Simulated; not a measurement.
A short materials screen. The pitch of a micro-beam scales with √(E/ρ), and the ratio of shear to bulk modulus hints at brittleness.

The reference row is TiN. A doubly clamped beam 10 μm long and 200 nm thick, first flexural mode, no residual stress.

Computed with a plane-wave PAW program. K, G: r²SCAN, elastic tensor, Hill average; density, volume per atom: r²SCAN, relaxed cell.

Runs started from generated or typed cells of the structure named: TiN; 3C-SiC; TaC; MgO; BAs. Spin–orbit coupling is left out unless named.

Model: Pugh ratio k = G/K (over about 0.57 points to brittle, under it to ductile behaviour); E = 9KG/(3K + G); bar speed = √(E/ρ); f = 1.028 √(E/ρ) t/L², in MHz for km/s, nm and μm.

| crystal | K (GPa) | G (GPa) | density (g/cm³) | V (Å³/atom) | measured K (GPa) | k = G/K | E (GPa) | bar speed (km/s) | beam frequency (MHz) |
|---|---|---|---|---|---|---|---|---|---|
| TiN (rock salt), reference | 296 | 202 | 5.42 | 9.48 | – | 0.68 | 493.7 | 9.54 | 19.6 |
| 3C-SiC | 227 | 203 | 3.22 | 10.33 | 225 | 0.89 | 469.2 | 12.07 | 24.8 |
| TaC (rock salt) | 339 | 232 | 14.43 | 11.10 | – | 0.68 | 566.7 | 6.27 | 12.9 |
| MgO (rock salt) | 167 | 135 | 3.60 | 9.29 | 165 | 0.81 | 319.0 | 9.41 | 19.3 |
| NbC (rock salt) | 311 | 214 | 7.74 | 11.25 | – | 0.69 | 522.2 | 4.52 | 9.29 |
| BAs (zinc blende) | 141 | 137 | 5.20 | 13.69 | – | 0.97 | 310 | 7.72 | 15.9 |

Q: Check the column «bar speed (km/s)» against the rules: one row is wrong, and what depends on it inherits the slip. Find and correct it.

A: The row of NbC shows 4.52. From its own inputs, bar speed: √(522.2/7.74) = 8.21 km/s. Carried on: f = 1.028 × 8.21 × 200/10² = 16.9 MHz. The other rows agree with the rules.

With the correction: By beam frequency (highest first): 3C-SiC (24.8 ± 0.51), TiN (19.6 ± 0.42) ≈ MgO (19.3 ± 0.41), NbC (16.9 ± 0.36), BAs (15.9 ± 0.33), TaC (12.9 ± 0.28). The ± follows from allowances picked for this note (K 5 %, G 5 %, density 1 %), carried to first order and added in quadrature; ≈ joins neighbours closer than their two ± added in quadrature. On this figure 1 of 5 candidates do clearly better than the reference.

K, computed minus measured: 3C-SiC +1 %, MgO +1 %.

Polycrystal averages of solids that hold B, C, N, O or Si, with a universal anisotropy index under 0.8. Film stress and anchors shift real frequencies, and Pugh's ratio is a rule of thumb. Where several phases of a formula are at hand, those over 0.1 eV/atom above the lowest were not drawn (by r²SCAN where it compared them, else by the largest value; a layered or molecular lowest phase counts only with a dispersion term); other phases could lie lower still. Each row is the phase named, which need not be the stable one under ambient conditions. Rows were sampled with a lean to familiar crystals, related or not, whatever their agreement with measurement; tables with many equal figures were not kept. Limits of the draw: G over 60 GPa and over half of K, three elements at most and B, C, N, O or Si among them, no carbonates, anisotropy index under 0.8; for moduli and speeds, an anisotropy index under 2.5, no layered crystals; no unfamiliar magnets, and cubic perovskites only if shown or known to be stable. As a rule kept out of such tables: 4f compounds, open-shell compounds run without a Hubbard term, cells found unstable in the tests at hand, cells close to a higher symmetry, and runs set to a pressure or over 12 % in volume from the crystal's fullest run. A dash marks a value that is not given here.

A measured value of the kinds listed is shown where the reference table holds a checked lead value of that kind for the structure, not marked there as doubtful, approximate or recalled, whatever its agreement with ours; values from the Materials Project, the COD, web pages and sources after 2024 are not used, and direct gaps only where our runs find the gap direct. Sources of the measured entries: 3C-SiC K (from single-crystal Cij; temperature not stated), MgO K (from single-crystal Cij; temperature not stated), as given in Råsander et al. 2015, arXiv:1505.02379. Differences from them hold thermal and zero-point effects unless the basis says static lattice.
